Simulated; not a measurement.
# SiNH2 (sextet): the correlation ladder, cc-pVDZ

How much of the correlation energy of SiNH2 (sextet) does each wave-function method recover here?

Program: an electronic-structure code, Gaussian basis. Level of theory: cc-pVDZ, core rule «outside noble gas», up to 6 orbitals frozen. These are calculated values, not measurements.

Plan: UHF; CCSD(T) on ROHF; CCSD(T) on UHF; BCCD(T) on ROHF; CISD; CCSDT(Q) on ROHF; CCSDT(Q) on UHF; CASSCF and MRCISD+Q, 11 electrons in 10 orbitals; CASSCF and NEVPT4(SD), 11 electrons in 10 orbitals; CASSCF and NEVPT2, 11 electrons in 10 orbitals.

37 further runs of the same task are left out: 10 for a known fault of the program, 13 that didn't finish, 14 set aside as unsound or not needed.

## Step 1: The geometry

The geometry is a PBE0/def2-TZVP stationary point (not a proven minimum) of the parent state, kept for this charge and spin.

4 atoms, charge 0, spin multiplicity 6.

Atoms are counted from 1 here; the program's logs count them from 0.

Bond lengths: Si1–N2 1.803 Å, Si1–H3 1.495 Å, N2–H4 1.024 Å. Angles: N2–Si1–H3 111.4°, Si1–N2–H4 113.2°.

Coordinates:

```xyz
4
charge 0, multiplicity 6
Si    0.0095   -0.1038    0.6022
N    -0.0872    0.1443   -1.1807
H     0.2656    1.1829    1.3191
H     0.6831   -0.2976   -1.6914
```

In the tables R marks a restricted open-shell determinant and U an unrestricted one; 'valence' is the active space of 11 electrons in 10 orbitals; energies count from the table's Hartree-Fock row.

## Step 2: UHF

Contents of in.yaml:

```yaml
crystal:
  periodic: [false, false, false]
  atoms:
    - {symbol: Si, position_ang: [0.009460, -0.103752, 0.602203]}
    - {symbol: N, position_ang: [-0.087242, 0.144329, -1.180713]}
    - {symbol: H, position_ang: [0.265634, 1.182906, 1.319057]}
    - {symbol: H, position_ang: [0.683123, -0.297565, -1.691380]}
basis:
  gaussian: {orbitals: cc-pVDZ}
magnetization: {spin_polarized: true, initial_magnetization: 5}
hamiltonian: {xc: hf}
output: {orbitals: {seedname: orbitals}}
```

The run is started by

```
$ dft run in.yaml --threads 1 --pin off --events-out ev --progress --plain --max-ram 2393MiB
```

Standard output:

```text
Functional definition: HF
  name "HF"
  cite "Fock, Z. Phys. 61, 126 (1930) doi:10.1007/BF01340294"
  parent pbe
  exchange = exact_x
  correlation = 0
407 factors; integrals over basis functions are off by at most 1.2e-3 eV
mean field evaluation 1: about -9364.9153 eV, gradient 1.0e1 eV
mean field evaluation 2: about -9364.9206 eV, gradient 1.0e1 eV
mean field evaluation 4: about -9366.2114 eV, gradient 1.9e0 eV
mean field evaluation 8: about -9366.3238 eV, gradient 2.9e-1 eV
mean field -9366.33022288 eV, -344.2062869641 hartree, gradient 1.8e-5 eV, S^2 8.762311; 0 other end points of the search recorded, 0 dependent functions left out
reference -9366.33022288 eV, -344.2062869641 hartree; 14, 9 occupied and 28, 33 virtual orbitals, 407 factors
Total energy: -9366.33022288 eV, -344.2062869641 hartree
```

It took 0.86 s on 1 thread of Intel Xeon at 2.50GHz, shared host.

From the report: ⟨S²⟩ of the determinant 8.762 (pure sextet: 8.75).

## Step 3: CCSD(T) on ROHF

Changes to in.yaml since step 2:

```diff
@@ -9,4 +9,4 @@
   gaussian: {orbitals: cc-pVDZ}
-magnetization: {spin_polarized: true, initial_magnetization: 5}
-hamiltonian: {xc: hf}
-output: {orbitals: {seedname: orbitals}}
+magnetization: {spin_polarized: false, initial_magnetization: 5}
+correlation: {method: ccsd_t, electrons: outside_noble_gas}
+output: {forces: true}
```

Same command.

Standard output (excerpt; [...] marks lines left out):

```text
Functional definition: HF
  name "HF"
  cite "Fock, Z. Phys. 61, 126 (1930) doi:10.1007/BF01340294"
  parent pbe
[...]
407 factors; integrals over basis functions are off by at most 1.2e-3 eV
[...]
mean field -9366.13519558 eV, -344.1991198430 hartree, gradient 1.1e-6 eV, S^2 8.750000; 3 other end points of the search recorded, 0 dependent functions left out
[...]
6 core orbitals not correlated: weight in the atoms' cores, before any rotation towards them, 1.000 or more for the frozen orbitals, at most 0.000 for the correlated occupied ones
reference -9366.13519558 eV, -344.1991198430 hartree; 8, 3 occupied and 28, 33 virtual orbitals, 407 factors
second order -4.59516667 eV of doubles, -0.13035676 eV of singles
cycle   1  -5.36995336 eV  change   -6.4e-1 eV  update   6.5e-2
[...]
cycle  18  -5.65477723 eV  change    7.2e-7 eV  update   5.7e-7
perturbative correction -0.13752245 eV, -0.0050538568 hartree
[...]
Total energy: -9371.92749525 eV, -344.4119829299 hartree
Atom 0 at     0.009460    -0.103752     0.602203 Å, force    -0.514677    -0.318871     6.755411 eV/Å
Atom 1 at    -0.087242     0.144329    -1.180713 Å, force    -1.320797     0.750934    -4.457978 eV/Å
Atom 2 at     0.265634     1.182906     1.319057 Å, force     0.221458    -0.019494     0.171636 eV/Å
Atom 3 at     0.683123    -0.297565    -1.691380 Å, force     1.614016    -0.412569    -2.469069 eV/Å
Dipole moment:     0.003587     0.038612    -0.545740 e Å
```

It took 8 s on 1 thread of Intel Xeon at 2.50GHz, shared host.

From the report: correlation -5.7923 eV; T1 0.032; largest double amplitude 0.04.

## Step 4: CCSD(T) on UHF

Changes to in.yaml since step 3:

```diff
@@ -9,3 +9,3 @@
   gaussian: {orbitals: cc-pVDZ}
-magnetization: {spin_polarized: false, initial_magnetization: 5}
+magnetization: {spin_polarized: true, initial_magnetization: 5}
 correlation: {method: ccsd_t, electrons: outside_noble_gas}
```

The command is unchanged.

Standard output (excerpt; [...] marks lines left out):

```text
Functional definition: HF
  name "HF"
  cite "Fock, Z. Phys. 61, 126 (1930) doi:10.1007/BF01340294"
  parent pbe
[...]
407 factors; integrals over basis functions are off by at most 1.2e-3 eV
[...]
mean field -9366.33022288 eV, -344.2062869641 hartree, gradient 6.5e-6 eV, S^2 8.762311; 3 other end points of the search recorded, 0 dependent functions left out
determinant -9366.33022288 eV, -344.2062869641 hartree, with singles and doubles -9371.78962546 eV, -344.4069163085 hartree
determinant -9364.66843095 eV, -344.1452172373 hartree, with singles and doubles -9369.99834620 eV, -344.3410880099 hartree
6 core orbitals not correlated: weight in the atoms' cores, before any rotation towards them, 1.000 or more for the frozen orbitals, at most 0.000 for the correlated occupied ones
reference -9366.33022288 eV, -344.2062869641 hartree; 8, 3 occupied and 28, 33 virtual orbitals, 407 factors
second order -4.51214916 eV of doubles, -0.00000000 eV of singles
cycle   1  -5.45964953 eV  change   -2.5e-4 eV  update   2.5e-3
[...]
cycle  13  -5.46217237 eV  change    1.2e-7 eV  update   5.7e-7
perturbative correction -0.13541391 eV, -0.0049763693 hartree
[...]
Total energy: -9371.92780915 eV, -344.4119944654 hartree
Atom 0 at     0.009460    -0.103752     0.602203 Å, force    -0.515297    -0.317625     6.754099 eV/Å
Atom 1 at    -0.087242     0.144329    -1.180713 Å, force    -1.321760     0.750269    -4.455543 eV/Å
Atom 2 at     0.265634     1.182906     1.319057 Å, force     0.221821    -0.020261     0.171223 eV/Å
Atom 3 at     0.683123    -0.297565    -1.691380 Å, force     1.615236    -0.412383    -2.469778 eV/Å
Dipole moment:     0.003307     0.038473    -0.545145 e Å
```

Wall time 9 s (1 thread of Intel Xeon at 2.50GHz, shared host).

From the report: ⟨S²⟩ of the determinant 8.762 (pure sextet: 8.75); correlation -5.5976 eV; T1 0.030; largest double amplitude 0.04.

## Step 5: BCCD(T) on ROHF

Changes to in.yaml since step 4:

```diff
@@ -9,4 +9,3 @@
   gaussian: {orbitals: cc-pVDZ}
-magnetization: {spin_polarized: true, initial_magnetization: 5}
-correlation: {method: ccsd_t, electrons: outside_noble_gas}
-output: {forces: true}
+magnetization: {spin_polarized: false, initial_magnetization: 5}
+correlation: {method: bccd_t, electrons: outside_noble_gas}
```

Same command.

Standard output (excerpt; [...] marks lines left out):

```text
Functional definition: HF
  name "HF"
  cite "Fock, Z. Phys. 61, 126 (1930) doi:10.1007/BF01340294"
  parent pbe
[...]
407 factors; integrals over basis functions are off by at most 1.2e-3 eV
[...]
mean field -9366.13519558 eV, -344.1991198430 hartree, gradient 1.1e-6 eV, S^2 8.750000; 3 other end points of the search recorded, 0 dependent functions left out
[...]
6 core orbitals not correlated: weight in the atoms' cores, before any rotation towards them, 1.000 or more for the frozen orbitals, at most 0.000 for the correlated occupied ones
reference -9366.13519558 eV, -344.1991198430 hartree; 8, 3 occupied and 28, 33 virtual orbitals, 407 factors
second order -4.59516667 eV of doubles, -0.13035676 eV of singles
cycle   1  -5.39272354 eV  change   -6.7e-1 eV  update   6.4e-2
[...]
cycle  15  -5.64739455 eV  change   -2.2e-6 eV  update   9.1e-6
perturbative correction -0.14471219 eV, -0.0053180750 hartree
Total energy: -9371.92730232 eV, -344.4119758397 hartree
```

Wall time 4.5 s (1 thread of Intel Xeon at 2.50GHz, shared host).

From the report: correlation -5.7921 eV; largest double amplitude 0.03.

## Step 6: CISD

Changes to in.yaml since step 5:

```diff
@@ -10,2 +10,2 @@
 magnetization: {spin_polarized: false, initial_magnetization: 5}
-correlation: {method: bccd_t, electrons: outside_noble_gas}
+correlation: {active_space: {ras: {orbitals: [3, 5, 28], electrons: 11, max_holes: 2, max_particles: 2}, fixed_orbitals: true}}
```

Launched as before.

Standard output:

```text
Functional definition: HF
  name "HF"
  cite "Fock, Z. Phys. 61, 126 (1930) doi:10.1007/BF01340294"
  parent pbe
  exchange = exact_x
  correlation = 0
407 factors; integrals over basis functions are off by at most 1.2e-3 eV
mean field evaluation 1: about -9364.5801 eV, gradient 1.1e1 eV
mean field evaluation 2: about -9364.5860 eV, gradient 1.1e1 eV
mean field evaluation 4: about -9366.0101 eV, gradient 2.3e0 eV
mean field evaluation 8: about -9366.1339 eV, gradient 1.9e-1 eV
mean field evaluation 16: about -9362.1085 eV, gradient 6.0e0 eV
mean field -9366.13519558 eV, -344.1991198430 hartree, gradient 1.1e-6 eV, S^2 8.750000; 3 other end points of the search recorded, 0 dependent functions left out
reference -9366.13519558 eV, -344.1991198430 hartree; 14, 9 occupied and 28, 33 virtual orbitals, 407 factors
state -9371.49022170 eV, -344.3959134233 hartree
Total energy: -9371.49022170 eV, -344.3959134233 hartree
```

It took 24 s on 1 thread of Intel Xeon at 2.50GHz, shared host.

From the report: 352,818 determinants.

## Step 7: CCSDT(Q) on ROHF

Changes to in.yaml since step 6:

```diff
@@ -10,2 +10,2 @@
 magnetization: {spin_polarized: false, initial_magnetization: 5}
-correlation: {active_space: {ras: {orbitals: [3, 5, 28], electrons: 11, max_holes: 2, max_particles: 2}, fixed_orbitals: true}}
+correlation: {method: ccsdt_q, electrons: outside_noble_gas}
```

Launched as before.

Standard output (excerpt; [...] marks lines left out):

```text
Functional definition: HF
  name "HF"
  cite "Fock, Z. Phys. 61, 126 (1930) doi:10.1007/BF01340294"
  parent pbe
[...]
795 factors; integrals over basis functions are off by at most 1.6e-7 eV
[...]
mean field -9366.13530202 eV, -344.1991237549 hartree, gradient 1.1e-6 eV, S^2 8.750000; 5 other end points of the search recorded, 0 dependent functions left out
[...]
6 core orbitals not correlated: weight in the atoms' cores, before any rotation towards them, 1.000 or more for the frozen orbitals, at most 0.000 for the correlated occupied ones
reference -9366.13530202 eV, -344.1991237549 hartree; 8, 3 occupied and 28, 33 virtual orbitals, 795 factors
second order -4.59516794 eV of doubles, -0.13035563 eV of singles
cycle   1  -5.36993404 eV  change   -6.4e-1 eV  update   7.0e-2
[...]
cycle  23  -5.82520656 eV  change   -4.3e-7 eV  update   4.6e-7
perturbative correction -0.00716463 eV, -0.0002632952 hartree
Total energy: -9371.96767321 eV, -344.4134594427 hartree
```

Wall time 65 s (1 thread of Intel Xeon at 2.50GHz, shared host); peak memory 0.37 GiB.

From the report: correlation -5.8324 eV; T1 0.035; largest double amplitude 0.05.

## Step 8: CCSDT(Q) on UHF

Changes to in.yaml since step 7:

```diff
@@ -9,3 +9,3 @@
   gaussian: {orbitals: cc-pVDZ}
-magnetization: {spin_polarized: false, initial_magnetization: 5}
+magnetization: {spin_polarized: true, initial_magnetization: 5}
 correlation: {method: ccsdt_q, electrons: outside_noble_gas}
```

The command is unchanged.

Standard output (excerpt; [...] marks lines left out):

```text
Functional definition: HF
  name "HF"
  cite "Fock, Z. Phys. 61, 126 (1930) doi:10.1007/BF01340294"
  parent pbe
[...]
795 factors; integrals over basis functions are off by at most 1.6e-7 eV
[...]
mean field -9366.33032710 eV, -344.2062907943 hartree, gradient 7.5e-6 eV, S^2 8.762311; 3 other end points of the search recorded, 0 dependent functions left out
determinant -9366.33032710 eV, -344.2062907943 hartree, with singles and doubles -9371.78970963 eV, -344.4069194016 hartree
determinant -9364.66859974 eV, -344.1452234400 hartree, with singles and doubles -9369.99849838 eV, -344.3410936022 hartree
6 core orbitals not correlated: weight in the atoms' cores, before any rotation towards them, 1.000 or more for the frozen orbitals, at most 0.000 for the correlated occupied ones
reference -9366.33032710 eV, -344.2062907943 hartree; 8, 3 occupied and 28, 33 virtual orbitals, 795 factors
second order -4.51215104 eV of doubles, -0.00000000 eV of singles
cycle   1  -5.16027422 eV  change   -6.5e-1 eV  update   7.1e-2
[...]
cycle  23  -5.63147998 eV  change   -4.6e-7 eV  update   4.8e-7
perturbative correction -0.00765049 eV, -0.0002811503 hartree
Total energy: -9371.96945757 eV, -344.4135250166 hartree
```

Wall time 63 s (1 thread of Intel Xeon at 2.50GHz, shared host); peak memory 0.33 GiB.

From the report: ⟨S²⟩ of the determinant 8.762 (pure sextet: 8.75); correlation -5.6391 eV; T1 0.034; largest double amplitude 0.05.

## Step 9: CASSCF and MRCISD+Q, 11 electrons in 10 orbitals

Changes to in.yaml since step 8:

```diff
@@ -9,3 +9,3 @@
   gaussian: {orbitals: cc-pVDZ}
-magnetization: {spin_polarized: true, initial_magnetization: 5}
-correlation: {method: ccsdt_q, electrons: outside_noble_gas}
+magnetization: {spin_polarized: false, initial_magnetization: 5}
+correlation: {method: fic_mrcisd_q, electrons: outside_noble_gas, active_space: {window: {electrons: 11, orbitals: 10}, shells: [{species: H, l: s, shell: 1}, {species: "N", l: s, shell: 2}, {species: "N", l: p, shell: 2}, {species: Si, l: s, shell: 3}, {species: Si, l: p, shell: 3}]}}
```

Same command.

Standard output (excerpt; [...] marks lines left out):

```text
Functional definition: HF
  name "HF"
  cite "Fock, Z. Phys. 61, 126 (1930) doi:10.1007/BF01340294"
  parent pbe
[...]
795 factors; integrals over basis functions are off by at most 1.6e-7 eV
[...]
mean field -9366.13530202 eV, -344.1991237549 hartree, gradient 1.1e-6 eV, S^2 8.750000; 5 other end points of the search recorded, 0 dependent functions left out
reference -9366.13530202 eV, -344.1991237549 hartree; 14, 9 occupied and 28, 33 virtual orbitals, 795 factors
state -9367.30301175 eV, -344.2420362956 hartree
contracted CI cycle   1: correlation 0.00000000 eV, 0.0000000000 hartree, residual 1.84e1 eV
contracted CI cycle   2: correlation -4.13680420 eV, -0.1520247504 hartree, residual 3.25e0 eV
contracted CI cycle   3: correlation -4.27766739 eV, -0.1572013771 hartree, residual 6.59e-1 eV
contracted CI cycle   4: correlation -4.28440038 eV, -0.1574488097 hartree, residual 1.69e-1 eV
contracted CI cycle   5: correlation -4.28484320 eV, -0.1574650833 hartree, residual 4.36e-2 eV
contracted CI cycle   6: correlation -4.28487384 eV, -0.1574662092 hartree, residual 1.24e-2 eV
contracted CI cycle   7: correlation -4.28487617 eV, -0.1574662950 hartree, residual 3.34e-3 eV
contracted CI cycle   8: correlation -4.28487635 eV, -0.1574663014 hartree, residual 9.38e-4 eV
state -9367.30301175 eV, -344.2420362956 hartree; corrected -9371.88122254 eV, -344.4102824392 hartree
Total energy: -9371.88122254 eV, -344.4102824392 hartree
Checks for a lower state left out: starts, orbital_swaps
```

It took 22 s on 1 thread of Intel Xeon at 2.50GHz, shared host; peak memory 0.82 GiB.

From the report: 5,400 determinants; active occupations 2.00, 1.98, 1.97, 1.00, 1.00, 1.00, 1.00, 1.00, 0.03, 0.02.

## Step 10: CASSCF and NEVPT4(SD), 11 electrons in 10 orbitals

Contents of in.yaml:

```yaml
crystal:
  periodic: [false, false, false]
  atoms:
    - {symbol: Si, position_ang: [0.009460, -0.103752, 0.602203]}
    - {symbol: N, position_ang: [-0.087242, 0.144329, -1.180713]}
    - {symbol: H, position_ang: [0.265634, 1.182906, 1.319057]}
    - {symbol: H, position_ang: [0.683123, -0.297565, -1.691380]}
basis:
  gaussian: {orbitals: cc-pVDZ}
magnetization: {spin_polarized: false, initial_magnetization: 5}
correlation: {method: fic_nevpt4_sd, electrons: outside_noble_gas, active_space: {window: {electrons: 11, orbitals: 10}, shells: [{species: H, l: s, shell: 1}, {species: "N", l: s, shell: 2}, {species: "N", l: p, shell: 2}, {species: Si, l: s, shell: 3}, {species: Si, l: p, shell: 3}]}}
```

The command is unchanged.

Standard output:

```text
Functional definition: HF
  name "HF"
  cite "Fock, Z. Phys. 61, 126 (1930) doi:10.1007/BF01340294"
  parent pbe
  exchange = exact_x
  correlation = 0
795 factors; integrals over basis functions are off by at most 1.6e-7 eV
mean field evaluation 1: about -9364.5798 eV, gradient 1.1e1 eV
mean field evaluation 2: about -9364.5862 eV, gradient 1.1e1 eV
mean field evaluation 4: about -9366.0104 eV, gradient 2.3e0 eV
mean field evaluation 8: about -9366.1340 eV, gradient 1.9e-1 eV
mean field evaluation 16: about -9365.9735 eV, gradient 2.7e0 eV
mean field evaluation 32: about -9364.5329 eV, gradient 4.3e0 eV
mean field -9366.13530202 eV, -344.1991237549 hartree, gradient 1.1e-6 eV, S^2 8.750000; 5 other end points of the search recorded, 0 dependent functions left out
reference -9366.13530202 eV, -344.1991237549 hartree; 14, 9 occupied and 28, 33 virtual orbitals, 795 factors
state -9367.30301175 eV, -344.2420362956 hartree
state -9367.30301175 eV, -344.2420362956 hartree; corrected -9371.79978264 eV, -344.4072895778 hartree
Total energy: -9371.79978264 eV, -344.4072895778 hartree
Checks for a lower state left out: starts, orbital_swaps
```

It took 16 s on 1 thread of Intel Xeon at 2.50GHz, shared host; peak memory 0.82 GiB.

From the report: 5,400 determinants; active occupations 2.00, 1.98, 1.97, 1.00, 1.00, 1.00, 1.00, 1.00, 0.03, 0.02.

## Step 11: CASSCF and NEVPT2, 11 electrons in 10 orbitals

Contents of in.yaml:

```yaml
crystal:
  periodic: [false, false, false]
  atoms:
    - {symbol: Si, position_ang: [0.009460, -0.103752, 0.602203]}
    - {symbol: N, position_ang: [-0.087242, 0.144329, -1.180713]}
    - {symbol: H, position_ang: [0.265634, 1.182906, 1.319057]}
    - {symbol: H, position_ang: [0.683123, -0.297565, -1.691380]}
basis:
  gaussian: {orbitals: cc-pVDZ}
magnetization: {spin_polarized: false, initial_magnetization: 5}
correlation: {method: sc_nevpt2, electrons: outside_noble_gas, active_space: {window: {electrons: 11, orbitals: 10}, shells: [{species: H, l: s, shell: 1}, {species: "N", l: s, shell: 2}, {species: "N", l: p, shell: 2}, {species: Si, l: s, shell: 3}, {species: Si, l: p, shell: 3}]}}
```

Same command.

Standard output:

```text
Functional definition: HF
  name "HF"
  cite "Fock, Z. Phys. 61, 126 (1930) doi:10.1007/BF01340294"
  parent pbe
  exchange = exact_x
  correlation = 0
795 factors; integrals over basis functions are off by at most 1.6e-7 eV
mean field evaluation 1: about -9364.5798 eV, gradient 1.1e1 eV
mean field evaluation 2: about -9364.5862 eV, gradient 1.1e1 eV
mean field evaluation 4: about -9366.0104 eV, gradient 2.3e0 eV
mean field evaluation 8: about -9366.1340 eV, gradient 1.9e-1 eV
mean field evaluation 16: about -9365.9735 eV, gradient 2.7e0 eV
mean field evaluation 32: about -9364.5329 eV, gradient 4.3e0 eV
mean field -9366.13530202 eV, -344.1991237549 hartree, gradient 1.1e-6 eV, S^2 8.750000; 5 other end points of the search recorded, 0 dependent functions left out
reference -9366.13530202 eV, -344.1991237549 hartree; 14, 9 occupied and 28, 33 virtual orbitals, 795 factors
state -9367.30301175 eV, -344.2420362956 hartree
state -9367.30301175 eV, -344.2420362956 hartree; corrected -9370.85154403 eV, -344.3724424519 hartree
Total energy: -9370.85154403 eV, -344.3724424519 hartree
Checks for a lower state left out: starts, orbital_swaps
```

Run time: 7.5 s. Hardware: 1 thread of Intel Xeon at 2.50GHz, shared host.

From the report: 5,400 determinants; active occupations 2.00, 1.98, 1.97, 1.00, 1.00, 1.00, 1.00, 1.00, 0.03, 0.02.

## Step 12: Natural occupations

Natural occupations of the CASSCF valence state about the gap (report; correlated orbitals 2 to 10): 1.978, 1.971, 1.004, 1.002, 1.000, 1.000, 0.998, 0.028, 0.024. The count of effectively unpaired electrons, Σ n²(2 − n)², is 5.01; a single determinant of this spin has 5.

## Step 13: All levels against the top one

The yardstick is UCCSDT(Q), where the cluster series has nearly closed. Rows without a time come out of other runs: HF, MP2 and CCSD of CCSD(T), CCSDT of CCSDT(Q), CASSCF and MRCISD of the multireference runs. The times of RCCSD(T), UCCSD(T) include forces.

```tsv
method	energy from the lowest RHF (kcal/mol)	from UCCSDT(Q) (kcal/mol)	time
RHF	0.00	+134.54	
UHF	-4.50	+130.04	
RMP2	-108.97	+25.57	
UMP2	-108.55	+25.99	
CISD	-123.49	+11.05	24 s
RCCSD	-130.40	+4.14	
UCCSD	-130.46	+4.08	
RCCSD(T)	-133.57	+0.97	8 s
UCCSD(T)	-133.58	+0.96	9 s
BCCD(T)	-133.57	+0.97	4.5 s
RCCSDT	-134.33	+0.21	
UCCSDT	-134.36	+0.18	
RCCSDT(Q)	-134.50	+0.04	65 s
UCCSDT(Q)	-134.54	0	63 s
CASSCF valence	-26.93	+107.61	
NEVPT2 valence	-108.76	+25.78	7.5 s
NEVPT4(SD) valence	-130.63	+3.91	16 s
MRCISD valence	-125.74	+8.80	
MRCISD+Q valence	-132.51	+2.03	22 s
```

Among the levels timed on like hardware and quicker than the yardstick, those that no quicker one beats, quickest first: BCCD(T) (4.5 s, +0.97 kcal/mol); RCCSD(T) (8 s, +0.97 kcal/mol); UCCSD(T) (9 s, +0.96 kcal/mol).

## Step 14: What came out

| quantity | value |
| --- | --- |
| UCCSDT(Q) below the RHF energy | -5.8343 eV |
| RMP2 from UCCSDT(Q) | +25.57 kcal/mol |
| UMP2 from UCCSDT(Q) | +25.99 kcal/mol |
| RCCSD from UCCSDT(Q) | +4.14 kcal/mol |
| RCCSD(T) from UCCSDT(Q) | +0.97 kcal/mol |
| UCCSD(T) from UCCSDT(Q) | +0.96 kcal/mol |
| RCCSDT(Q) from UCCSDT(Q) | +0.04 kcal/mol |
| NEVPT2 valence from UCCSDT(Q) | +25.78 kcal/mol |
| NEVPT4(SD) valence from UCCSDT(Q) | +3.91 kcal/mol |
| MRCISD+Q valence from UCCSDT(Q) | +2.03 kcal/mol |
| levels within 1 kcal/mol (43 meV) | RCCSD(T), UCCSD(T), BCCD(T), RCCSDT, UCCSDT, RCCSDT(Q) |
| T1 diagnostic | 0.032 |
| effectively unpaired electrons | 5.01 |

In words: RCCSD(T) misses by +0.97 kcal/mol, 0.7 % of the correlation energy. One determinant dominates. Of the multireference levels listed MRCISD+Q valence comes nearest in total energy (+2.03 kcal/mol), which doesn't show that its space is the better one. These misses are within one basis, not against nature; the frozen cores of restricted and unrestricted runs differ, which can shift their rows.

For cost: UCCSD(T) gets within 0.96 kcal/mol in 9 s, where UCCSDT(Q) took 63 s; the quickest level in the cost chart, BCCD(T), takes 4.5 s and misses by 0.97 kcal/mol.
